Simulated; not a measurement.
### Question
HgSe (zinc blende, F-43m) is relaxed with PBE in a plane-wave PAW code. What lattice parameters of the conventional cell result?

### Answer
a = 6.260 Å.

### Question
Is it a metal or does it have a gap at this level?

### Answer
No gap at this level.

Measured, for comparison: a (Å) 6.085 [room temperature; 293 K; as given in arXiv:0908.2634] against 6.260. The calculation is for a static lattice.

Symmetry was held in the PBE relaxation. Scalar-relativistic: spin–orbit coupling is off unless named, which matters more the heavier the elements.

Potentials: the later of the program's two PAW sets.
